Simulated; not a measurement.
# BH₃Cl (doublet): the correlation ladder at distance Cl1–H2 along a hydrogen transfer = 1.745 Å, cc-pVDZ, part 2 of 2

Gaussian basis; cc-pVDZ, core rule «outside noble gas», up to 6 orbitals frozen. The steps go on from the part before.

## 9. CASSCF and MRCISD+Q, 3 electrons in 3 orbitals

File in.yaml:

```yaml
crystal:
  periodic: [false, false, false]
  atoms:
    - {symbol: Cl, position_ang: [-0.863785, 0.000000, 0.000000]}
    - {symbol: H, position_ang: [0.881215, 0.000000, 0.000000]}
    - {symbol: B, position_ang: [2.238215, 0.000000, 0.000000]}
    - {symbol: H, position_ang: [2.747288, 0.000000, 1.077008]}
    - {symbol: H, position_ang: [2.747288, 0.000000, -1.077008]}
basis:
  gaussian: {orbitals: cc-pVDZ}
magnetization: {spin_polarized: false, initial_magnetization: 1}
correlation: {method: fic_mrcisd_q, electrons: outside_noble_gas, active_space: {window: {electrons: 3, orbitals: 3}}}
```

Run with:

```bash
$ dft run in.yaml --threads 1 --pin off --events-out ev --progress --plain --max-ram 2393MiB
```

Log:

```text
Functional definition: HF
  name "HF"
  cite "Fock, Z. Phys. 61, 126 (1930) doi:10.1007/BF01340294"
  parent pbe
  exchange = exact_x
  correlation = 0
457 factors; integrals over basis functions are off by at most 1.3e-3 eV
mean field evaluation 1: about -13218.4178 eV, gradient 1.5e1 eV
mean field evaluation 2: about -13218.4391 eV, gradient 1.5e1 eV
mean field evaluation 4: about -13220.0323 eV, gradient 2.1e0 eV
mean field evaluation 8: about -13220.1722 eV, gradient 1.8e-1 eV
mean field evaluation 16: about -13219.5265 eV, gradient 3.7e0 eV
mean field evaluation 32: about -13219.0126 eV, gradient 2.2e-3 eV
mean field -13220.17262349 eV, -485.8323829584 hartree, gradient 1.8e-6 eV, S^2 0.750000; 8 other end points of the search recorded, 0 dependent functions left out
reference -13220.17262349 eV, -485.8323829584 hartree; 13, 12 occupied and 34, 35 virtual orbitals, 457 factors
state -13220.69175582 eV, -485.8514607198 hartree
contracted CI cycle   1: correlation 0.00000000 eV, 0.0000000000 hartree, residual 2.10e1 eV
contracted CI cycle   2: correlation -6.02346969 eV, -0.2213584284 hartree, residual 2.77e0 eV
contracted CI cycle   3: correlation -6.14453044 eV, -0.2258073287 hartree, residual 5.86e-1 eV
contracted CI cycle   4: correlation -6.14992500 eV, -0.2260055753 hartree, residual 1.38e-1 eV
contracted CI cycle   5: correlation -6.15026810 eV, -0.2260181839 hartree, residual 4.28e-2 eV
contracted CI cycle   6: correlation -6.15030401 eV, -0.2260195034 hartree, residual 1.45e-2 eV
contracted CI cycle   7: correlation -6.15030841 eV, -0.2260196653 hartree, residual 5.00e-3 eV
contracted CI cycle   8: correlation -6.15030890 eV, -0.2260196832 hartree, residual 1.63e-3 eV
state -13220.69175582 eV, -485.8514607198 hartree; corrected -13227.42748472 eV, -486.0989941911 hartree
Total energy: -13227.42748472 eV, -486.0989941911 hartree
```

Run time: 1.8 s. Hardware: 1 thread of Intel Xeon Platinum 8375C at 2.90GHz, shared host.

From the report: 9 determinants; active occupations 1.97, 1.00, 0.03.

## 10. CASSCF and NEVPT2, 3 electrons in 3 orbitals

Edit in.yaml of step 9 so:

```diff
@@ -11,2 +11,2 @@
 magnetization: {spin_polarized: false, initial_magnetization: 1}
-correlation: {method: fic_mrcisd_q, electrons: outside_noble_gas, active_space: {window: {electrons: 3, orbitals: 3}}}
+correlation: {method: sc_nevpt2, electrons: outside_noble_gas, active_space: {window: {electrons: 3, orbitals: 3}}}
```

The command is unchanged.

Log:

```text
Functional definition: HF
  name "HF"
  cite "Fock, Z. Phys. 61, 126 (1930) doi:10.1007/BF01340294"
  parent pbe
  exchange = exact_x
  correlation = 0
457 factors; integrals over basis functions are off by at most 1.3e-3 eV
mean field evaluation 1: about -13218.4178 eV, gradient 1.5e1 eV
mean field evaluation 2: about -13218.4391 eV, gradient 1.5e1 eV
mean field evaluation 4: about -13220.0323 eV, gradient 2.1e0 eV
mean field evaluation 8: about -13220.1722 eV, gradient 1.8e-1 eV
mean field evaluation 16: about -13219.5265 eV, gradient 3.7e0 eV
mean field evaluation 32: about -13219.0126 eV, gradient 2.2e-3 eV
mean field -13220.17262349 eV, -485.8323829584 hartree, gradient 1.8e-6 eV, S^2 0.750000; 8 other end points of the search recorded, 0 dependent functions left out
reference -13220.17262349 eV, -485.8323829584 hartree; 13, 12 occupied and 34, 35 virtual orbitals, 457 factors
state -13220.69175582 eV, -485.8514607198 hartree
state -13220.69175582 eV, -485.8514607198 hartree; corrected -13226.31381173 eV, -486.0580674635 hartree
Total energy: -13226.31381173 eV, -486.0580674635 hartree
```

Wall time 1.5 s (1 thread of Intel Xeon Platinum 8375C at 2.90GHz, shared host).

From the report: 9 determinants; active occupations 1.97, 1.00, 0.03.

## 11. CASSCF and NEVPT2, 13 electrons in 11 orbitals

Edit in.yaml of step 10 so:

```diff
@@ -11,2 +11,2 @@
 magnetization: {spin_polarized: false, initial_magnetization: 1}
-correlation: {method: sc_nevpt2, electrons: outside_noble_gas, active_space: {window: {electrons: 3, orbitals: 3}}}
+correlation: {method: sc_nevpt2, electrons: outside_noble_gas, active_space: {window: {electrons: 13, orbitals: 11}, shells: [{species: B, l: s, shell: 2}, {species: B, l: p, shell: 2}, {species: Cl, l: s, shell: 3}, {species: Cl, l: p, shell: 3}, {species: H, l: s, shell: 1}]}}
```

Launched as before.

Log:

```text
Functional definition: HF
  name "HF"
  cite "Fock, Z. Phys. 61, 126 (1930) doi:10.1007/BF01340294"
  parent pbe
  exchange = exact_x
  correlation = 0
866 factors; integrals over basis functions are off by at most 2.6e-7 eV
mean field evaluation 1: about -13218.4220 eV, gradient 1.5e1 eV
mean field evaluation 2: about -13218.4391 eV, gradient 1.5e1 eV
mean field evaluation 4: about -13220.0325 eV, gradient 2.1e0 eV
mean field evaluation 8: about -13220.1723 eV, gradient 1.8e-1 eV
mean field evaluation 16: about -13219.5268 eV, gradient 3.7e0 eV
mean field evaluation 32: about -13219.0126 eV, gradient 2.2e-3 eV
mean field -13220.17264027 eV, -485.8323835752 hartree, gradient 2.5e-6 eV, S^2 0.750000; 8 other end points of the search recorded, 0 dependent functions left out
reference -13220.17264027 eV, -485.8323835752 hartree; 13, 12 occupied and 34, 35 virtual orbitals, 866 factors
state -13221.73385619 eV, -485.8897572020 hartree
state -13221.73385619 eV, -485.8897572020 hartree; corrected -13226.08479584 eV, -486.0496512848 hartree
Total energy: -13226.08479584 eV, -486.0496512848 hartree
Checks for a lower state left out: starts, orbital_swaps
```

It took 16 s on 1 thread of Intel Xeon Platinum 8375C at 2.90GHz, shared host.

From the report: 38,280 determinants; active occupations 2.00, 2.00, 2.00, 1.98, 1.98, 1.97, 1.00, 0.03, 0.02, 0.02, 0.01.

## 12. How many determinants matter

Natural occupations of the CASSCF valence state about the gap (report; correlated orbitals 3 to 11): 1.999, 1.979, 1.978, 1.971, 1.001, 0.029, 0.019, 0.016, 0.009. The count of effectively unpaired electrons, Σ n²(2 − n)², is 1.01; a single determinant of this spin has 1.

## 13. Misses and costs

The yardstick is UCCSDT(Q), where the cluster series has nearly closed. Rows without a time come out of other runs: HF, MP2 and CCSD of CCSD(T), CCSDT of CCSDT(Q), CASSCF and MRCISD of the multireference runs.

Differences are taken before rounding.

| method | energy from the lowest RHF (kcal/mol) | from UCCSDT(Q) (kcal/mol) | time |
| --- | --- | --- | --- |
| RHF | 0.00 | +168.25 |  |
| UHF | -4.74 | +163.51 |  |
| RMP2 | -140.86 | +27.40 |  |
| UMP2 | -140.18 | +28.08 |  |
| CISD | -151.65 | +16.60 | 4.8 s |
| RCCSD | -164.80 | +3.45 |  |
| UCCSD | -164.90 | +3.35 |  |
| RCCSD(T) | -167.57 | +0.68 | 7.5 s |
| UCCSD(T) | -167.56 | +0.69 | 4.4 s |
| BCCD(T) | -167.56 | +0.69 | 4.8 s |
| RCCSDT | -168.05 | +0.20 |  |
| UCCSDT | -168.06 | +0.19 |  |
| RCCSDT(Q) | -168.25 | +0.01 | 51 s |
| UCCSDT(Q) | -168.25 | 0 | 43 s |
| CASSCF pair | -11.97 | +156.28 |  |
| NEVPT2 pair | -141.62 | +26.63 | 1.5 s |
| MRCISD pair | -153.80 | +14.45 |  |
| MRCISD+Q pair | -167.30 | +0.95 | 1.8 s |
| CASSCF valence | -36.00 | +132.25 |  |
| NEVPT2 valence | -136.34 | +31.91 | 16 s |

Among the levels timed on like hardware and quicker than the yardstick, those that no quicker one beats, quickest first: NEVPT2 pair (1.5 s, +26.63 kcal/mol); MRCISD+Q pair (1.8 s, +0.95 kcal/mol); UCCSD(T) (4.4 s, +0.69 kcal/mol); RCCSD(T) (7.5 s, +0.68 kcal/mol).

## 14. Outcome

What follows sums up all 2 parts.

```
                         quantity                                                                  value
   UCCSDT(Q) below the RHF energy                                                             -7.2961 eV
              RMP2 from UCCSDT(Q)                                                        +27.40 kcal/mol
              UMP2 from UCCSDT(Q)                                                        +28.08 kcal/mol
             RCCSD from UCCSDT(Q)                                                         +3.45 kcal/mol
          RCCSD(T) from UCCSDT(Q)                                                         +0.68 kcal/mol
          UCCSD(T) from UCCSDT(Q)                                                         +0.69 kcal/mol
         RCCSDT(Q) from UCCSDT(Q)                                                         +0.01 kcal/mol
       NEVPT2 pair from UCCSDT(Q)                                                        +26.63 kcal/mol
     MRCISD+Q pair from UCCSDT(Q)                                                         +0.95 kcal/mol
    NEVPT2 valence from UCCSDT(Q)                                                        +31.91 kcal/mol
levels within 1 kcal/mol (43 meV)  RCCSD(T), UCCSD(T), BCCD(T), RCCSDT, UCCSDT, RCCSDT(Q), MRCISD+Q pair
                    T1 diagnostic                                                                  0.020
   effectively unpaired electrons                                                                   1.01
```

What this shows: RCCSD(T) misses by +0.68 kcal/mol, 0.4 % of the correlation energy. One determinant dominates. Of the multireference levels listed MRCISD+Q pair comes nearest in total energy (+0.95 kcal/mol), which doesn't show that its space is the better one. These misses are within one basis, not against nature; the frozen cores of restricted and unrestricted runs differ, which can shift their rows.

For cost: RCCSD(T) gets within 0.68 kcal/mol in 7.5 s, where UCCSDT(Q) took 43 s; the quickest level in the cost chart, NEVPT2 pair, takes 1.5 s and misses by 26.63 kcal/mol.
